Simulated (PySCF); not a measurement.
# r2SCAN/SBKJC (core potential) run of [CH3]− (SMILES [CH3-])

What is the vertical ionisation energy of [CH3]− at r2SCAN/SBKJC (core potential)? The job is set up through a Python script.

The calculation is run with PySCF 2.14.0.

5 further runs of the same task are left out: 5 set aside as unsound or not needed.

## 1. Starting point

[CH3]− has 4 atoms, charge -1, and is taken as a singlet. As SMILES, `[CH3-]`. The shape is that of a GFN2-xTB optimisation.

Bond lengths: C1–H2 1.146 Å, C1–H3 1.147 Å, C1–H4 1.146 Å. Angles: H2–C1–H3 101.8°, H2–C1–H4 101.8°, H3–C1–H4 101.8°.

## 2. The energy at r2SCAN/SBKJC (core potential)

job.py reads:

```python
from pyscf import gto, dft

mol = gto.M(
    atom='''
C     -0.313128    -0.331949     0.559038
H      0.268625     1.731480     0.869255
H     -1.485646    -0.193659    -1.258085
H      1.530149    -1.205872    -0.170227
''',
    charge=-1,
    ecp={'C': 'sbkjc'},
    basis='sbkjc',
    verbose=3,
    max_memory=1860,
    unit='bohr',
)

ks = dft.RKS(mol, xc='r2scan')
ks.conv_tol = 1e-10
ks.grids.level = 5
ks.kernel()
if not ks.converged:
    ks = ks.newton().run(ks.mo_coeff, ks.mo_occ)

e_final = ks.e_tot
print('E(%s) = %.9f' % ('R2SCAN', e_final))
```

Launch:

```bash
$ OMP_NUM_THREADS=1 python job.py
```

The log of the run:

```text
converged SCF energy = -7.31819330278358
E(R2SCAN) = -7.318193303
```

It took 1.8 s on 1 thread of Arm Neoverse V1, shared host; peak memory 0.16 GiB.

## 3. Doublet neutral CH3, same level

job.py reads:

```python
from pyscf import gto, dft

system = gto.M(
    atom=[
    ('C', (-0.165700, -0.175660, 0.295830)),
    ('H', (0.142150, 0.916260, 0.459990)),
    ('H', (-0.786170, -0.102480, -0.665750)),
    ('H', (0.809720, -0.638120, -0.090080)),
],
    ecp={'C': 'sbkjc'},
    verbose=4,
    spin=1,
    basis='sbkjc',
    max_memory=1860,
)

ks = dft.UKS(system)
ks.xc = 'r2scan'
ks.grids.level = 5
ks.conv_tol = 1e-10
ks.kernel()
if not ks.converged:
    ks = ks.newton().run(ks.mo_coeff, ks.mo_occ)

e_final = ks.e_tot
print(f'total energy: {e_final:.8f} hartree')
```

Launch:

```bash
$ OMP_NUM_THREADS=1 python job.py
```

The log of the run:

```text
PySCF version 2.14.0

[INPUT] num. atoms = 4
[INPUT] num. electrons = 7
[INPUT] charge = 0
[INPUT] spin (= nelec alpha-beta = 2S) = 1
[INPUT] symmetry False subgroup None
[INPUT] Mole.unit = angstrom
[INPUT] Symbol           X                Y                Z      unit          X                Y                Z       unit  Magmom
[INPUT]  1 C     -0.165700000000  -0.175660000000   0.295830000000 AA   -0.313127618840  -0.331949291041   0.559037679430 Bohr   0.0
[INPUT]  2 H      0.142150000000   0.916260000000   0.459990000000 AA    0.268624568607   1.731480458894   0.869255120039 Bohr   0.0
[INPUT]  3 H     -0.786170000000  -0.102480000000  -0.665750000000 AA   -1.485645987349  -0.193659133245  -1.258085167429 Bohr   0.0
[INPUT]  4 H      0.809720000000  -0.638120000000  -0.090080000000 AA    1.530149037583  -1.205872034607  -0.170226529301 Bohr   0.0

nuclear repulsion = 6.43110586140929
number of shells = 10
number of NR pGTOs = 25
number of NR cGTOs = 14
basis = sbkjc
ecp = {'C': 'sbkjc'}

******** <class 'pyscf.dft.uks.UKS'> ********
method = UKS
initial guess = minao
damping factor = 0
level_shift factor = 0
DIIS = <class 'pyscf.scf.diis.CDIIS'>
diis_start_cycle = 1
diis_space = 8
diis_damp = 0
SCF conv_tol = 1e-10
SCF conv_tol_grad = None
SCF max_cycles = 50
direct_scf = True
direct_scf_tol = 1e-13
number electrons alpha = 4  beta = 3
XC library pyscf.dft.libxc version 7.0.0
    S. Lehtola, C. Steigemann, M. J.T. Oliveira, and M. A.L. Marques.,  SoftwareX 7, 1–5 (2018)
XC functionals = r2scan
    J. W. Furness, A. D. Kaplan, J. Ning, J. P. Perdew, and J. Sun.,  J. Phys. Chem. Lett. 11, 8208-8215 (2020)
    J. W. Furness, A. D. Kaplan, J. Ning, J. P. Perdew, and J. Sun.,  J. Phys. Chem. Lett. 11, 9248-9248 (2020)
    J. W. Furness, A. D. Kaplan, J. Ning, J. P. Perdew, and J. Sun.,  J. Phys. Chem. Lett. 11, 8208-8215 (2020)
    J. W. Furness, A. D. Kaplan, J. Ning, J. P. Perdew, and J. Sun.,  J. Phys. Chem. Lett. 11, 9248-9248 (2020)
radial grids:
    Treutler-Ahlrichs [JCP 102, 346 (1995); DOI:10.1063/1.469408] (M4) radial grids

becke partition: Becke, JCP 88, 2547 (1988); DOI:10.1063/1.454033
pruning grids: <function nwchem_prune>
grids dens level: 5
symmetrized grids: False
atomic radii adjust function: <function treutler_atomic_radii_adjust>
small_rho_cutoff = 0
Set gradient conv threshold to 1e-05
tot grids = 113600
init E= -6.66981924470904
[... the frontier-level lines of each cycle are left out ...]


cycle= 1 E= -7.28216277084156  delta_E= -0.612  |g|= 0.254  |ddm|= 1.43
cycle= 2 E= -7.2692236644175  delta_E= 0.0129  |g|= 0.299  |ddm|= 0.627
cycle= 3 E= -7.32899744045037  delta_E= -0.0598  |g|= 0.00777  |ddm|= 0.322
cycle= 4 E= -7.3290967090473  delta_E= -9.93e-05  |g|= 0.00274  |ddm|= 0.0227
cycle= 5 E= -7.32911216136876  delta_E= -1.55e-05  |g|= 0.000795  |ddm|= 0.00756
cycle= 6 E= -7.32911350422839  delta_E= -1.34e-06  |g|= 0.000105  |ddm|= 0.00285
cycle= 7 E= -7.32911351687363  delta_E= -1.26e-08  |g|= 7.16e-06  |ddm|= 0.000363
cycle= 8 E= -7.32911351694303  delta_E= -6.94e-11  |g|= 8.74e-07  |ddm|= 2.19e-05
Extra cycle  E= -7.3291135169441  delta_E= -1.06e-12  |g|= 3.06e-07  |ddm|= 1.96e-06
converged SCF energy = -7.3291135169441  <S^2> = 0.75334449  2S+1 = 2.0033417
total energy: -7.32911352 hartree
```

It took 3.3 s on 1 thread of Arm Neoverse V1, shared host; peak memory 0.18 GiB.

## 4. Outcome

Level: r2SCAN/SBKJC (core potential).

| quantity | value |
| --- | --- |
| singlet [CH3]−: total energy | -7.31819 Eh |
| singlet [CH3]−: HOMO energy | 3.85 eV |
| singlet [CH3]−: LUMO energy | 11.95 eV |
| singlet [CH3]−: HOMO–LUMO gap (to an unbound level, set by the basis) | 8.10 eV |
| doublet neutral CH3: total energy | -7.32911 Eh |
| doublet neutral CH3: dipole moment | 1.07 D |
| doublet neutral CH3: HOMO energy (highest over α and β) | -7.14 eV |
| doublet neutral CH3: LUMO energy (lowest over α and β) | -2.68 eV |
| doublet neutral CH3: ⟨S²⟩ | 0.753 |
| vertical detachment energy (to the doublet neutral) | -0.297 eV |

What this shows: The species is unbound against losing an electron at this level, by 0.30 eV (−28.7 kJ/mol); missing correlation or diffuse functions can give that sign where the real anion is bound. Mulliken charges (singlet [CH3]−) run from -1.08 on C1 to +0.03 on H2; they depend strongly on the basis. The HOMO (singlet [CH3]−) lies at positive energy, 3.85 eV, as semi-local functionals often give for anions; only total energies tell whether the electron is bound. Mulliken charges (doublet neutral CH3) run from -0.42 on C1 to +0.14 on H2.
